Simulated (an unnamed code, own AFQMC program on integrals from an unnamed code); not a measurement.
# AlHO (singlet): AFQMC on the coupled-cluster ladder, aug-cc-pVDZ, part 2 of 2

unnamed code, Gaussian basis, and an in-house AFQMC program on its integrals; all values are calculated; aug-cc-pVDZ, frozen cores.

## 12. Phaseless AFQMC, CISD trial on RHF

It reads the integrals that the CCSD(T) run on this determinant wrote.

Run with:

```sh
afqmc ham --method phaseless --trial cisd --walkers 60 --populations 1 --least-time 40 --time-step 0.005 --steps-per-block 50 --equilibration-blocks 28 --max-blocks 300 --target-error 0.00038 --factor-cut 1e-05 --seed 7752 --release-times 0.24,0.51,0.99,1.62,2.4 --release-step 0.03 --release-every 4 --taylor-order 6
```

Standard output:

```text
orbitals 53  electrons 5 5  factors 397 of 575
reference energy -317.33053896 Eh
CCSD correlation -0.28506792 Eh in 14 cycles, weight of the determinant in the CISD state 0.8756
energy of the start -317.615607 Eh
 block  time / (1/Eh)  mean weight  energy / Eh
     1     0.250  1.0009  -317.613430
     2     0.500  1.0012  -317.615923
     3     0.750  0.9968  -317.619612
     4     1.000  0.9987  -317.625359
     5     1.250  1.0031  -317.619282
     6     1.500  0.9988  -317.628946
     7     1.750  0.9985  -317.625925
     8     2.000  1.0019  -317.623236
     9     2.250  0.9984  -317.626496
    10     2.500  1.0016  -317.620467
    17     4.250  1.0001  -317.624616
    25     6.250  1.0002  -317.625853
    33     8.250  0.9962  -317.643308
    41    10.250  1.0003  -317.633308
    49    12.250  1.0001  -317.624516
    57    14.250  0.9991  -317.633290
    65    16.250  0.9973  -317.635219
    73    18.250  0.9952  -317.620311
    81    20.250  1.0008  -317.628339
    89    22.250  0.9992  -317.639106
    97    24.250  0.9981  -317.630348
   105    26.250  0.9994  -317.624076
   113    28.250  1.0010  -317.622053
   121    30.250  0.9972  -317.622677
   129    32.250  1.0013  -317.625333
   137    34.250  1.0016  -317.629672
   145    36.250  0.9981  -317.625533
   153    38.250  1.0025  -317.640933
   161    40.250  1.0011  -317.629318
   169    42.250  0.9997  -317.640128
   177    44.250  1.0020  -317.630328
   185    46.250  1.0002  -317.630997
   193    48.250  0.9990  -317.621019
   201    50.250  1.0018  -317.614749
   209    52.250  1.0011  -317.620353
   217    54.250  0.9994  -317.620061
   225    56.250  1.0012  -317.635418
   233    58.250  1.0008  -317.645462
   241    60.250  1.0012  -317.639014
   249    62.250  1.0002  -317.622094
   257    64.250  0.9986  -317.650415
   265    66.250  0.9993  -317.624405
   273    68.250  0.9959  -317.638799
   281    70.250  0.9970  -317.616984
   289    72.250  0.9992  -317.638344
   297    74.250  0.9991  -317.626595
   305    76.250  0.9999  -317.639200
   313    78.250  0.9972  -317.623973
   321    80.250  0.9977  -317.622042
blocks merged  error / Eh  count
     1  0.000629  300
     2  0.000729  150
     4  0.000823  75
     8  0.000840  37
    16  0.000833  18
    32  0.001045  9
released: time / (1/Eh)  energy / Eh  error  mean overlap
  0.24  -317.631744  0.001530  0.9976
  0.51  -317.629670  0.001075  1.0026
  0.99  -317.629971  0.001036  1.0137
  1.62  -317.630372  0.001163  0.9884
  2.40  -317.633103  0.001460  0.9795
energy -317.630403 +/- 0.000840 Eh
```

Hardware: 1 thread of Intel Xeon Platinum 8559C (Emerald Rapids), shared host.

Energy -8643.1636 ± 0.0229 eV. Caveats: constraint bias not in the error; error above the target.

## 13. Phaseless AFQMC, single-determinant trial on RHF

It reads the integrals that the CCSD(T) run on this determinant wrote.

Run with:

```sh
afqmc ham --method phaseless --trial hf --walkers 120 --populations 1 --least-time 40 --time-step 0.005 --steps-per-block 20 --equilibration-blocks 112 --max-blocks 600 --target-error 0.00114 --factor-cut 1e-05 --seed 701 --taylor-order 6
```

Standard output:

```text
orbitals 53  electrons 5 5  factors 397 of 575
reference energy -317.33053896 Eh
CCSD correlation -0.28506792 Eh in 14 cycles, weight of the determinant in the CISD state 0.8756
energy of the start -317.330539 Eh
 block  time / (1/Eh)  mean weight  energy / Eh
     1     0.100  0.9995  -317.402857
     2     0.200  1.0021  -317.456590
     3     0.300  1.0011  -317.522543
     4     0.400  1.0029  -317.521328
     5     0.500  0.9990  -317.521494
     6     0.600  1.0015  -317.555425
     7     0.700  1.0020  -317.577119
     8     0.800  0.9994  -317.624162
     9     0.900  1.0010  -317.581017
    10     1.000  1.0000  -317.611771
    18     1.800  1.0000  -317.628278
    35     3.500  1.0000  -317.661543
    52     5.200  0.9994  -317.682292
    69     6.900  1.0019  -317.738225
    86     8.600  1.0032  -317.646862
   103    10.300  1.0030  -317.749191
   120    12.000  1.0007  -317.604568
   137    13.700  0.9995  -317.714008
   154    15.400  0.9996  -317.597947
   171    17.100  1.0011  -317.653521
   188    18.800  1.0026  -317.696768
   205    20.500  0.9999  -317.675068
   222    22.200  0.9973  -317.614097
   239    23.900  1.0001  -317.606539
   256    25.600  0.9987  -317.591626
   273    27.300  1.0020  -317.626322
   290    29.000  1.0041  -317.612220
   307    30.700  0.9995  -317.546763
   324    32.400  1.0032  -317.660001
   341    34.100  0.9979  -317.604856
   358    35.800  0.9998  -317.609270
   375    37.500  1.0014  -317.616169
   392    39.200  1.0009  -317.615941
   409    40.900  0.9996  -317.622770
   426    42.600  1.0018  -317.664986
   443    44.300  1.0016  -317.637883
   460    46.000  1.0017  -317.586990
   477    47.700  1.0023  -317.662015
   494    49.400  0.9996  -317.658425
   511    51.100  1.0017  -317.644409
   528    52.800  1.0009  -317.606548
   545    54.500  0.9979  -317.584899
   562    56.200  1.0008  -317.613764
   579    57.900  0.9995  -317.645309
   596    59.600  1.0017  -317.606683
   613    61.300  0.9971  -317.633498
   630    63.000  1.0007  -317.709805
   647    64.700  0.9986  -317.685678
   664    66.400  1.0010  -317.688571
   681    68.100  1.0023  -317.625715
   698    69.800  0.9990  -317.704038
blocks merged  error / Eh  count
     1  0.001738  600
     2  0.002303  300
     4  0.002975  150
     8  0.003770  75
    16  0.004195  37
    32  0.004646  18
    64  0.004645  9
energy -317.641049 +/- 0.004646 Eh
```

Energy -8643.4533 ± 0.1264 eV. The run doesn't count as converged. Caveats: constraint bias not in the error; error above the target.

## 14. UHF

Contents of in.yaml:

```yaml
crystal:
  periodic: [false, false, false]
  atoms:
    - {symbol: Al, position_ang: [0.000000, 0.000000, 0.008471]}
    - {symbol: O, position_ang: [0.000000, 0.000000, -1.585277]}
    - {symbol: H, position_ang: [0.000000, 0.000000, 1.576806]}
basis:
  gaussian: {orbitals: aug-cc-pVDZ}
magnetization: {spin_polarized: true, initial_magnetization: 0}
hamiltonian: {xc: hf}
output: {orbitals: {seedname: orbitals}}
```

Run with:

```sh
dft run in.yaml --threads 1 --pin off --events-out ev --progress --plain --max-ram 1843MiB
```

Standard output:

```text
Functional definition: HF
  name "HF"
  cite "Fock, Z. Phys. 61, 126 (1930) doi:10.1007/BF01340294"
  parent pbe
  exchange = exact_x
  correlation = 0
575 factors; integrals over basis functions are off by at most 6.6e-4 eV
mean field evaluation 1: about -8628.0968 eV, gradient 3.9e1 eV
mean field evaluation 2: about -8628.0973 eV, gradient 3.9e1 eV
mean field evaluation 4: about -8634.9122 eV, gradient 3.3e0 eV
mean field evaluation 8: about -8635.0039 eV, gradient 8.5e-4 eV
mean field evaluation 16: about -8634.6948 eV, gradient 2.1e0 eV
mean field evaluation 32: about -8632.1059 eV, gradient 1.9e0 eV
mean field -8635.00386328 eV, -317.3305389596 hartree, gradient 1.8e-5 eV, S^2 0.000000; 1 other end points of the search recorded, 0 dependent functions left out
reference -8635.00386328 eV, -317.3305389596 hartree; 11, 11 occupied and 48, 48 virtual orbitals, 575 factors
Total energy: -8635.00386328 eV, -317.3305389596 hartree
```

It took 0.63 s on 1 thread of Intel Xeon Platinum 8559C (Emerald Rapids), shared host; peak memory 0.32 GiB.

From the report: ⟨S²⟩ of the determinant 0.000 (pure singlet: 0.00).

## 15. All levels side by side

On the RHF determinant, counted from CCSDT(Q) (a yardstick, not exact):

| level | energy (eV) | from CCSDT(Q) (kJ/mol) | statistical error (kJ/mol) |
| --- | --- | --- | --- |
| HF | -8635.0039 | +788.7 |  |
| MP2 | -8642.7379 | +42.5 |  |
| CCSD | -8642.7610 | +40.2 |  |
| CCSD(T) | -8643.1080 | +6.8 |  |
| CCSDT(Q) | -8643.1780 | 0.0 |  |
| Phaseless AFQMC, CISD trial, step 0.005, 60 walkers | -8643.1636 | +1.4 | 2.2 |

The functionals' totals stand on their own zeros and serve differences with other points: PBE -8653.839 eV; r2SCAN -8657.854 eV; PBE0 -8654.157 eV; B3LYP -8660.241 eV; wB97M-V -8658.616 eV; B2PLYP -8655.007 eV.

## 16. What came out

This closing draws on all 2 parts.

| quantity | value |
| --- | --- |
| CCSD(T) on RHF from CCSDT(Q) | +6.8 kJ/mol |
| Phaseless AFQMC, CISD trial on RHF from CCSDT(Q) | +1.4 ± 2.2 kJ/mol |

**Reading.** On RHF the phaseless walk with the CISD trial lies +1.4 kJ/mol from CCSDT(Q), within three error bars. Error bars are statistical and leave out the constraint, the time step and what remains of the start.
